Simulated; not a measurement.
# B2H (doublet): the correlation ladder at distance B1–H3 = 1.048 Å, 6-31G, part 2 of 2

Gaussian basis; 6-31G, core rule «outside noble gas», up to 2 orbitals frozen. The steps go on from the part before.

### Step 11. CCSDTQ on UHF

File in.yaml:

```yaml
crystal:
  periodic: [false, false, false]
  atoms:
    - {symbol: B, position_ang: [0.000000, 0.000000, 0.158237]}
    - {symbol: B, position_ang: [0.000000, 0.000000, -1.364475]}
    - {symbol: H, position_ang: [0.000000, 0.000000, 1.206237]}
basis:
  gaussian: {orbitals: 6-31G}
magnetization: {spin_polarized: true, initial_magnetization: 1}
correlation: {method: ccsdtq, electrons: outside_noble_gas}
```

On the command line:

```
> dft run in.yaml --threads 1 --pin off --events-out ev --progress --plain --max-ram 2393MiB
```

The program printed:

```text
Functional definition: HF
  name "HF"
  cite "Fock, Z. Phys. 61, 126 (1930) doi:10.1007/BF01340294"
  parent pbe
  exchange = exact_x
  correlation = 0
435 factors; integrals over basis functions are off by at most 1.4e-7 eV
mean field evaluation 1: about -1351.1095 eV, gradient 8.0e0 eV
mean field evaluation 2: about -1351.1118 eV, gradient 8.0e0 eV
mean field evaluation 4: about -1351.8615 eV, gradient 1.0e0 eV
mean field evaluation 8: about -1351.8967 eV, gradient 3.7e-4 eV
mean field evaluation 16: about -1352.8713 eV, gradient 1.5e0 eV
mean field evaluation 32: about -1352.9571 eV, gradient 2.3e-1 eV
mean field evaluation 64: about -1352.7159 eV, gradient 7.4e-1 eV
mean field evaluation 96: about -1350.2980 eV, gradient 2.6e0 eV
mean field evaluation 128: about -1353.1895 eV, gradient 3.9e-2 eV
mean field evaluation 160: about -1353.1895 eV, gradient 5.1e-2 eV
mean field evaluation 192: about -1352.5985 eV, gradient 1.1e-4 eV
mean field evaluation 224: about -1353.3259 eV, gradient 3.2e-2 eV
mean field evaluation 256: about -1350.3514 eV, gradient 2.3e-1 eV
mean field evaluation 288: about -1350.2555 eV, gradient 9.9e-1 eV
mean field evaluation 320: about -1353.1841 eV, gradient 2.7e-1 eV
mean field evaluation 352: about -1352.4512 eV, gradient 8.5e-1 eV
mean field evaluation 384: about -1352.5985 eV, gradient 5.2e-3 eV
mean field evaluation 416: about -1351.8967 eV, gradient 1.4e-2 eV
mean field evaluation 448: about -1345.2098 eV, gradient 2.3e-4 eV
mean field evaluation 480: about -1350.6139 eV, gradient 3.6e-4 eV
mean field evaluation 512: about -1350.4923 eV, gradient 1.3e0 eV
mean field evaluation 544: about -1350.3380 eV, gradient 3.8e-1 eV
mean field evaluation 576: about -1353.3266 eV, gradient 4.5e-2 eV
mean field evaluation 608: about -1351.8978 eV, gradient 2.0e-2 eV
mean field evaluation 640: about -1352.5985 eV, gradient 9.3e-5 eV
mean field evaluation 672: about -1350.6138 eV, gradient 4.1e-2 eV
mean field evaluation 704: about -1350.6138 eV, gradient 4.4e-2 eV
mean field evaluation 736: about -1350.0533 eV, gradient 2.2e0 eV
mean field evaluation 768: about -1350.3474 eV, gradient 2.1e-1 eV
mean field -1353.32665943 eV, -49.7338374165 hartree, gradient 1.8e-6 eV, S^2 1.751608; 19 other end points of the search recorded, 0 dependent functions left out
determinant -1353.32665943 eV, -49.7338374165 hartree, with singles and doubles -1355.80326556 eV, -49.8248510129 hartree
determinant -1353.18951631 eV, -49.7287974995 hartree, with singles and doubles -1355.82687151 eV, -49.8257185154 hartree
determinant -1352.59854846 eV, -49.7070798316 hartree, with singles and doubles -1355.11282248 eV, -49.7994776976 hartree
determinant -1351.89668478 eV, -49.6812868173 hartree, with singles and doubles -1354.49957206 eV, -49.7769411604 hartree
determinant -1350.61392364 eV, -49.6341462147 hartree, with singles and doubles -1353.74822419 eV, -49.7493296354 hartree
determinant -1353.32665943 eV, -49.7338374165 hartree, with singles and doubles -1355.99152300 eV, -49.8317693461 hartree
determinant -1353.18951631 eV, -49.7287974995 hartree, with singles and doubles -1355.98632469 eV, -49.8315783117 hartree
determinant -1352.59854846 eV, -49.7070798316 hartree, with singles and doubles -1355.12785305 eV, -49.8000300610 hartree
determinant -1351.89668478 eV, -49.6812868173 hartree, with singles and doubles -1354.50660316 eV, -49.7771995487 hartree
determinant -1350.61392364 eV, -49.6341462147 hartree, with singles and doubles -1353.79571650 eV, -49.7510749456 hartree
2 core orbitals not correlated: weight in the atoms' cores, before any rotation towards them, 1.000 or more for the frozen orbitals, at most 0.000 for the correlated occupied ones
reference -1353.32665943 eV, -49.7338374165 hartree; 4, 3 occupied and 14, 15 virtual orbitals, 435 factors
second order -1.66651251 eV of doubles, -0.00000000 eV of singles
cycle   1  -2.04791140 eV  change   -3.8e-1 eV  update   6.8e-2
cycle   2  -2.35906291 eV  change   -3.1e-1 eV  update   4.7e-2
cycle   3  -2.45919657 eV  change   -1.0e-1 eV  update   3.5e-2
cycle   4  -2.50707576 eV  change   -4.8e-2 eV  update   3.1e-2
cycle   5  -2.53099492 eV  change   -2.4e-2 eV  update   3.0e-2
cycle   6  -2.51192499 eV  change    1.9e-2 eV  update   3.0e-2
cycle   7  -2.23404603 eV  change    2.8e-1 eV  update   3.0e-2
cycle   8  -2.08589735 eV  change    1.5e-1 eV  update   2.2e-2
cycle   9  -2.00323076 eV  change    8.3e-2 eV  update   1.4e-2
cycle  10  -1.99916643 eV  change    4.1e-3 eV  update   8.6e-3
cycle  11  -1.95769115 eV  change    4.1e-2 eV  update   6.7e-3
cycle  12  -1.99422088 eV  change   -3.7e-2 eV  update   5.7e-3
cycle  13  -1.87262908 eV  change    1.2e-1 eV  update   5.6e-3
cycle  14  -1.84151491 eV  change    3.1e-2 eV  update   1.3e-2
cycle  15  -1.89202573 eV  change   -5.1e-2 eV  update   1.7e-2
cycle  16  -1.98432743 eV  change   -9.2e-2 eV  update   1.1e-2
cycle  17  -1.98241463 eV  change    1.9e-3 eV  update   5.4e-3
cycle  18  -2.01776580 eV  change   -3.5e-2 eV  update   5.1e-3
cycle  19  -2.03037527 eV  change   -1.3e-2 eV  update   5.6e-3
cycle  20  -1.98859551 eV  change    4.2e-2 eV  update   5.3e-3
cycle  21  -2.01204739 eV  change   -2.3e-2 eV  update   4.1e-3
cycle  22  -2.01138606 eV  change    6.6e-4 eV  update   3.5e-3
cycle  23  -2.02130121 eV  change   -9.9e-3 eV  update   1.6e-3
cycle  24  -2.01876010 eV  change    2.5e-3 eV  update   9.9e-4
cycle  25  -2.02026917 eV  change   -1.5e-3 eV  update   5.4e-4
cycle  26  -2.02120360 eV  change   -9.3e-4 eV  update   3.0e-4
cycle  27  -2.02075194 eV  change    4.5e-4 eV  update   1.7e-4
cycle  28  -2.02087364 eV  change   -1.2e-4 eV  update   1.0e-4
cycle  29  -2.02090221 eV  change   -2.9e-5 eV  update   6.4e-5
cycle  30  -2.02087767 eV  change    2.5e-5 eV  update   4.6e-5
cycle  31  -2.02087494 eV  change    2.7e-6 eV  update   3.5e-5
cycle  32  -2.02085987 eV  change    1.5e-5 eV  update   2.6e-5
cycle  33  -2.02083256 eV  change    2.7e-5 eV  update   1.7e-5
cycle  34  -2.02083627 eV  change   -3.7e-6 eV  update   8.8e-6
cycle  35  -2.02083529 eV  change    9.8e-7 eV  update   4.4e-6
cycle  36  -2.02083699 eV  change   -1.7e-6 eV  update   2.6e-6
cycle  37  -2.02083807 eV  change   -1.1e-6 eV  update   1.6e-6
cycle  38  -2.02083809 eV  change   -1.2e-8 eV  update   1.1e-6
cycle  39  -2.02083841 eV  change   -3.2e-7 eV  update   7.4e-7
cycle  40  -2.02083723 eV  change    1.2e-6 eV  update   6.0e-7
cycle  41  -2.02083694 eV  change    2.9e-7 eV  update   7.0e-7
cycle   1  -2.02083651 eV  update   6.9e-7
cycle   2  -2.02083643 eV  change    8.6e-8 eV  update   6.3e-7
cycle   3  -2.02083736 eV  change   -9.3e-7 eV  update   6.2e-7
cycle   4  -2.02083887 eV  change   -1.5e-6 eV  update   7.0e-7
cycle   5  -2.02084036 eV  change   -1.5e-6 eV  update   6.4e-7
cycle   6  -2.02084091 eV  change   -5.5e-7 eV  update   3.7e-7
the amplitudes ended above the screening CCSD energy; trying again from the screening CCSD amplitudes
cycle   1  -2.66486247 eV  change    1.1e-6 eV  update   7.2e-2
cycle   2  -2.72582128 eV  change   -6.1e-2 eV  update   3.8e-2
cycle   3  -2.69992027 eV  change    2.6e-2 eV  update   3.1e-2
cycle   4  -2.67700601 eV  change    2.3e-2 eV  update   3.4e-2
cycle   5  -2.82737336 eV  change   -1.5e-1 eV  update   3.5e-2
cycle   6  -2.98668176 eV  change   -1.6e-1 eV  update   3.0e-2
cycle   7  -3.20816451 eV  change   -2.2e-1 eV  update   2.4e-2
cycle   8  -3.15197758 eV  change    5.6e-2 eV  update   1.1e-2
cycle   9  -3.25922614 eV  change   -1.1e-1 eV  update   9.7e-3
cycle  10  -3.23944321 eV  change    2.0e-2 eV  update   4.0e-3
cycle  11  -3.26481103 eV  change   -2.5e-2 eV  update   2.3e-3
cycle  12  -3.26123828 eV  change    3.6e-3 eV  update   1.4e-3
cycle  13  -3.25801524 eV  change    3.2e-3 eV  update   7.1e-4
cycle  14  -3.25777430 eV  change    2.4e-4 eV  update   3.8e-4
cycle  15  -3.25711369 eV  change    6.6e-4 eV  update   2.5e-4
cycle  16  -3.25653961 eV  change    5.7e-4 eV  update   1.8e-4
cycle  17  -3.25695309 eV  change   -4.1e-4 eV  update   1.5e-4
cycle  18  -3.25693319 eV  change    2.0e-5 eV  update   1.1e-4
cycle  19  -3.25705905 eV  change   -1.3e-4 eV  update   8.5e-5
cycle  20  -3.25716897 eV  change   -1.1e-4 eV  update   5.5e-5
cycle  21  -3.25727677 eV  change   -1.1e-4 eV  update   3.8e-5
cycle  22  -3.25724444 eV  change    3.2e-5 eV  update   1.9e-5
cycle  23  -3.25721789 eV  change    2.7e-5 eV  update   1.1e-5
cycle  24  -3.25721029 eV  change    7.6e-6 eV  update   5.7e-6
cycle  25  -3.25721700 eV  change   -6.7e-6 eV  update   2.8e-6
cycle  26  -3.25721690 eV  change    1.0e-7 eV  update   1.4e-6
cycle  27  -3.25721754 eV  change   -6.4e-7 eV  update   9.1e-7
cycle  28  -3.25721752 eV  change    1.8e-8 eV  update   4.9e-7
cycle  29  -3.25721654 eV  change    9.8e-7 eV  update   2.8e-7
cycle  30  -3.25721687 eV  change   -3.3e-7 eV  update   3.1e-7
cycle  31  -3.25721688 eV  change   -1.4e-8 eV  update   1.9e-7
cycle  32  -3.25721714 eV  change   -2.6e-7 eV  update   1.5e-7
WARN: the amplitudes ended 0.644 eV above the screening CCSD of this reference; a lower solution may exist
WARN: these amplitudes may be one of several solutions (largest doubles amplitude 0.99, level shift 0.00 eV)
Total energy: -1355.34750035 eV, -49.8081019502 hartree
```

Wall time 59 s (1 thread of Arm Neoverse V1, shared host).

From the report: ⟨S²⟩ of the determinant 1.752 (pure doublet: 0.75); correlation -2.0208 eV; T1 0.037; largest double amplitude 0.99. The determinant is far from a pure spin state, so its energy mixes those of several spin states (harmless only where they are near-degenerate, as at dissociation). The report flags that the cluster equations may have other roots.

### Step 12. CASSCF and MRCISD+Q, 3 electrons in 3 orbitals

in.yaml: that of step 11 with these lines changed.

```diff
@@ -8,3 +8,3 @@
   gaussian: {orbitals: 6-31G}
-magnetization: {spin_polarized: true, initial_magnetization: 1}
-correlation: {method: ccsdtq, electrons: outside_noble_gas}
+magnetization: {spin_polarized: false, initial_magnetization: 1}
+correlation: {method: fic_mrcisd_q, electrons: outside_noble_gas, active_space: {window: {electrons: 3, orbitals: 3}}}
```

Launched as before.

The program printed, shortened:

```text
Functional definition: HF
  name "HF"
  cite "Fock, Z. Phys. 61, 126 (1930) doi:10.1007/BF01340294"
  parent pbe
[...]
284 factors; integrals over basis functions are off by at most 1.8e-4 eV
[...]
mean field -1352.33010174 eV, -49.6972145968 hartree, gradient 1.8e-6 eV, S^2 0.750000; 7 other end points of the search recorded, 0 dependent functions left out
reference -1352.33010174 eV, -49.6972145968 hartree; 6, 5 occupied and 14, 15 virtual orbitals, 284 factors
[...]
state -1352.40156127 eV, -49.6998406860 hartree; corrected -1354.62543185 eV, -49.7815664225 hartree
state -1352.96499979 eV, -49.7205466697 hartree; corrected -1355.26975967 eV, -49.8052450331 hartree
the orbitals are reached from a further start. From the first start the search ends at -1353.12817343 eV, -49.7265431904 hartree
WARN: the results are in doubt because another end's mean lies 0.163 eV lower, and its corrected mean 0.063 eV higher
Total energy: -1355.26975967 eV, -49.8052450331 hartree
In doubt: another end's mean lies 0.163 eV lower, and its corrected mean 0.063 eV higher
```

Wall time 0.78 s (1 thread of Arm Neoverse V1, shared host).

From the report: 5 determinants; active occupations 1.00, 1.00, 1.00. The program marks this result as in doubt; its last lines say why.

### Step 13. CASSCF and NEVPT2, 3 electrons in 3 orbitals

in.yaml: that of step 12 with these lines changed.

```diff
@@ -9,2 +9,2 @@
 magnetization: {spin_polarized: false, initial_magnetization: 1}
-correlation: {method: fic_mrcisd_q, electrons: outside_noble_gas, active_space: {window: {electrons: 3, orbitals: 3}}}
+correlation: {method: sc_nevpt2, electrons: outside_noble_gas, active_space: {window: {electrons: 3, orbitals: 3}}}
```

Launched as before.

The program printed, shortened:

```text
Functional definition: HF
  name "HF"
  cite "Fock, Z. Phys. 61, 126 (1930) doi:10.1007/BF01340294"
  parent pbe
[...]
284 factors; integrals over basis functions are off by at most 1.8e-4 eV
[...]
mean field -1352.33010174 eV, -49.6972145968 hartree, gradient 1.8e-6 eV, S^2 0.750000; 7 other end points of the search recorded, 0 dependent functions left out
[...]
state -1352.96499979 eV, -49.7205466697 hartree; corrected -1354.52089350 eV, -49.7777247089 hartree
state -1353.12817343 eV, -49.7265431904 hartree; corrected -1354.65452610 eV, -49.7826356162 hartree
state -1352.40156127 eV, -49.6998406860 hartree
state -1352.40156127 eV, -49.6998406860 hartree; corrected -1353.85267610 eV, -49.7531681723 hartree
state -1353.12817343 eV, -49.7265431904 hartree; corrected -1354.65452610 eV, -49.7826356162 hartree
Total energy: -1354.65452610 eV, -49.7826356162 hartree
```

Wall time 0.48 s (1 thread of Arm Neoverse V1, shared host).

From the report: 5 determinants; active occupations 1.87, 1.00, 0.13.

### Step 14. CASSCF and MRCISD+Q, 7 electrons in 9 orbitals

in.yaml: that of step 13 with these lines changed.

```diff
@@ -9,2 +9,2 @@
 magnetization: {spin_polarized: false, initial_magnetization: 1}
-correlation: {method: sc_nevpt2, electrons: outside_noble_gas, active_space: {window: {electrons: 3, orbitals: 3}}}
+correlation: {method: fic_mrcisd_q, electrons: outside_noble_gas, active_space: {window: {electrons: 7, orbitals: 9}, shells: [{species: B, l: s, shell: 2}, {species: B, l: p, shell: 2}, {species: H, l: s, shell: 1}]}}
```

Launched as before.

The program printed, shortened:

```text
Functional definition: HF
  name "HF"
  cite "Fock, Z. Phys. 61, 126 (1930) doi:10.1007/BF01340294"
  parent pbe
[...]
435 factors; integrals over basis functions are off by at most 1.4e-7 eV
[...]
mean field -1352.33011009 eV, -49.6972149037 hartree, gradient 1.9e-6 eV, S^2 0.750000; 7 other end points of the search recorded, 0 dependent functions left out
[...]
contracted CI cycle   5: correlation -0.70028333 eV, -0.0257349378 hartree, residual 1.38e-2 eV
contracted CI cycle   6: correlation -0.70028655 eV, -0.0257350560 hartree, residual 3.29e-3 eV
contracted CI cycle   7: correlation -0.70028672 eV, -0.0257350621 hartree, residual 8.38e-4 eV
state -1354.63194253 eV, -49.7818056854 hartree; corrected -1355.34399606 eV, -49.8079731700 hartree
Total energy: -1355.34399606 eV, -49.8079731700 hartree
Checks for a lower state left out: starts, orbital_swaps
```

Wall time 6.5 s (1 thread of Arm Neoverse V1, shared host); peak memory 0.32 GiB.

From the report: 2,640 determinants; active occupations 1.98, 1.97, 1.00, 0.96, 0.96, 0.05, 0.05, 0.02, 0.01.

### Step 15. CASSCF and NEVPT2, 7 electrons in 9 orbitals

File in.yaml:

```yaml
crystal:
  periodic: [false, false, false]
  atoms:
    - {symbol: B, position_ang: [0.000000, 0.000000, 0.158237]}
    - {symbol: B, position_ang: [0.000000, 0.000000, -1.364475]}
    - {symbol: H, position_ang: [0.000000, 0.000000, 1.206237]}
basis:
  gaussian: {orbitals: 6-31G}
magnetization: {spin_polarized: false, initial_magnetization: 1}
correlation: {method: sc_nevpt2, electrons: outside_noble_gas, active_space: {window: {electrons: 7, orbitals: 9}, shells: [{species: B, l: s, shell: 2}, {species: B, l: p, shell: 2}, {species: H, l: s, shell: 1}]}}
```

Same command.

The program printed, shortened:

```text
Functional definition: HF
  name "HF"
  cite "Fock, Z. Phys. 61, 126 (1930) doi:10.1007/BF01340294"
  parent pbe
[...]
435 factors; integrals over basis functions are off by at most 1.4e-7 eV
[...]
mean field -1352.33011009 eV, -49.6972149037 hartree, gradient 1.9e-6 eV, S^2 0.750000; 7 other end points of the search recorded, 0 dependent functions left out
reference -1352.33011009 eV, -49.6972149037 hartree; 6, 5 occupied and 14, 15 virtual orbitals, 435 factors
state -1354.63194253 eV, -49.7818056854 hartree
state -1354.63194253 eV, -49.7818056854 hartree; corrected -1355.12069109 eV, -49.7997668639 hartree
Total energy: -1355.12069109 eV, -49.7997668639 hartree
Checks for a lower state left out: starts, orbital_swaps
```

Wall time 4.2 s (1 thread of Arm Neoverse V1, shared host).

From the report: 2,640 determinants; active occupations 1.98, 1.97, 1.00, 0.96, 0.96, 0.05, 0.05, 0.02, 0.01.

### Step 16. Full CI

File in.yaml:

```yaml
crystal:
  periodic: [false, false, false]
  atoms:
    - {symbol: B, position_ang: [0.000000, 0.000000, 0.158237]}
    - {symbol: B, position_ang: [0.000000, 0.000000, -1.364475]}
    - {symbol: H, position_ang: [0.000000, 0.000000, 1.206237]}
basis:
  gaussian: {orbitals: 6-31G}
magnetization: {spin_polarized: false, initial_magnetization: 1}
correlation: {method: fci, electrons: outside_noble_gas}
```

Same command.

The program printed, shortened:

```text
Functional definition: HF
  name "HF"
  cite "Fock, Z. Phys. 61, 126 (1930) doi:10.1007/BF01340294"
  parent pbe
[...]
435 factors; integrals over basis functions are off by at most 1.4e-7 eV
[...]
mean field -1352.33011009 eV, -49.6972149037 hartree, gradient 1.9e-6 eV, S^2 0.750000; 7 other end points of the search recorded, 0 dependent functions left out
[...]
unrestricted determinant -1353.32665943 eV, -49.7338374164 hartree, S^2 1.7516
2 core orbitals not correlated: weight in the atoms' cores, before any rotation towards them, 1.000 or more for the frozen orbitals, at most 0.000 for the correlated occupied ones
reference -1352.33011009 eV, -49.6972149037 hartree; 4, 3 occupied and 14, 15 virtual orbitals, 435 factors
state -1355.34851166 eV, -49.8081391153 hartree
Total energy: -1355.34851166 eV, -49.8081391153 hartree
```

Run time: 9 s. Hardware: 1 thread of Arm Neoverse V1, shared host.

From the report: 625,600 determinants, symmetry A1.

### Step 17. Natural occupations

Natural occupations of the FCI state about the gap (report; correlated orbitals 1 to 10): 1.974, 1.963, 0.995, 0.950, 0.950, 0.056, 0.056, 0.021, 0.011, 0.006. The count of effectively unpaired electrons, Σ n²(2 − n)², is 3.02; a single determinant of this spin has 1.

### Step 18. Misses and costs

The yardstick is full CI for this spin, exact in this basis with these frozen cores. Rows without a time come out of other runs: HF, MP2 and CCSD of CCSD(T), CCSDT of CCSDT(Q), CASSCF and MRCISD of the multireference runs.

Differences are taken before rounding.

```
          method  energy from the lowest RHF (meV)  from FCI (meV)    time
             RHF                               0.0         +3018.4        
             UHF                            -996.5         +2021.9        
            RMP2                           -2039.1          +979.3        
            UMP2                           -2663.0          +355.4        
            CISD                           -2664.3          +354.1   0.6 s
           RCCSD                           -2800.2          +218.2        
           UCCSD                           -3661.4          -643.0        
        RCCSD(T)                           -2884.0          +134.5  0.93 s
        UCCSD(T)                           -4001.0          -982.6   1.8 s
         BCCD(T)                           -2882.5          +135.9   1.1 s
          RCCSDT                           -2986.4           +32.0        
          UCCSDT                           -2993.6           +24.9        
          CISDTQ                           -2997.8           +20.6   2.7 s
       RCCSDT(Q)                           -3020.4            -2.0   3.4 s
       UCCSDT(Q)                           -3022.3            -3.9     9 s
         RCCSDTQ                           -3016.9            +1.5    24 s
         UCCSDTQ                           -3017.4            +1.0    59 s
  CASSCF valence                           -2301.8          +716.6        
  NEVPT2 valence                           -2790.6          +227.8   4.2 s
  MRCISD valence                           -3002.1           +16.3        
MRCISD+Q valence                           -3013.9            +4.5   6.5 s
             FCI                           -3018.4               0     9 s
```

Among the levels timed on like hardware and quicker than the yardstick, those that no quicker one beats, quickest first: CISD (0.6 s, +354.1 meV); RCCSD(T) (0.93 s, +134.5 meV); CISDTQ (2.7 s, +20.6 meV); RCCSDT(Q) (3.4 s, -2.0 meV).

Not comparable, so not listed: CASSCF and MRCISD+Q, 3 electrons in 3 orbitals (they don't share determinant, frozen orbitals or solution with the rows shown, or repeat one).

Left out of the table: CASSCF pair, NEVPT2 pair (the active space lost an orbital or holds another state than full CI finds).

The program flags UCCSD(T), RCCSDT(Q), UCCSDT(Q), RCCSDTQ, UCCSDTQ as in doubt (see the logs), so those rows may rest on another solution; read them beside their warnings.

### Step 19. Results

This closing draws on all 2 parts.

| quantity | value |
| --- | --- |
| FCI below the RHF energy | -3.0184 eV |
| RMP2 from FCI | +979.3 meV |
| UMP2 from FCI | +355.4 meV |
| RCCSD from FCI | +218.2 meV |
| RCCSD(T) from FCI | +134.5 meV |
| UCCSD(T) from FCI | -982.6 meV |
| RCCSDT(Q) from FCI | -2.0 meV |
| UCCSDT(Q) from FCI | -3.9 meV |
| NEVPT2 valence from FCI | +227.8 meV |
| MRCISD+Q valence from FCI | +4.5 meV |
| levels within 1 kcal/mol (43 meV) | RCCSDT, UCCSDT, CISDTQ, RCCSDT(Q), UCCSDT(Q), RCCSDTQ, UCCSDTQ, MRCISD valence, MRCISD+Q valence |
| T1 diagnostic | 0.028 |
| effectively unpaired electrons | 3.02 |

What this shows: RCCSD(T) lands +134.5 meV from the yardstick (4.5 % of the correlation energy). CCSD(T) misses by +134.5 meV on the restricted determinant and by -982.6 meV on the unrestricted one; the two need not hold the same state or core. With 3.0 effectively unpaired electrons against 1 the state is strongly multireference. Of the multireference levels listed MRCISD+Q valence comes nearest in total energy (+4.5 meV), which doesn't show that its space is the better one. These misses are within one basis, not against nature; the frozen cores of restricted and unrestricted runs differ, which can shift their rows.

For cost: RCCSDT(Q) gets within 2.0 meV in 3.4 s, where FCI took 9 s; the quickest level in the cost chart, CISD, takes 0.6 s and misses by 354.1 meV.
